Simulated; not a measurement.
With DFT-r²SCAN with PAW potentials, CsPbBr₃ in the cubic perovskite structure (Pm-3m) relaxes to a = 5.934 Å. Cs has 12 nearest neighbours from 4.20 Å (cuboctahedral); Pb has 6 nearest neighbours from 2.97 Å (octahedral). Against the elements it lies at -1.48 eV/atom, with no fitted shifts.

It is gapped at this level: 2.03 eV (direct). The valence maximum lies at R and the conduction minimum at R. HSE06 on the same cell gives 2.22 eV. Gap from r²SCAN with spin–orbit coupling: 0.75 eV. The hole mass is 0.17 mₑ (isotropic).

The bulk modulus is 210 kbar. The relaxed-ion elastic constants in GPa are C11 = 49.5, C12 = 6.8, C44 = 4.8. The elastic constants imply a Debye temperature near 136 K. Without the LO–TO term the highest mode at Γ lies at 90 cm⁻¹. Bader charges are Cs +0.90, Pb +1.19, Br -0.70 e.

Measured, for comparison: a (Å) 5.874 [high temperature; as given in Roberto L. Moreira, Anderson Dias, Journal of Physics and Chemistry of Solids (2007), arXiv:cond-mat/0703451] against 5.934. The calculation is for a static lattice.

This is a known high-temperature phase of the composition, computed here at zero pressure and temperature. The cell was relaxed with r²SCAN under the symmetry of its start; of distortions, only those at the zone centre were tested. The references are the lowest solids computed at this level, not always the standard phases. Scalar-relativistic: spin–orbit coupling is off unless named, which matters more the heavier the elements.

Potentials: the later of the program's two PAW sets.
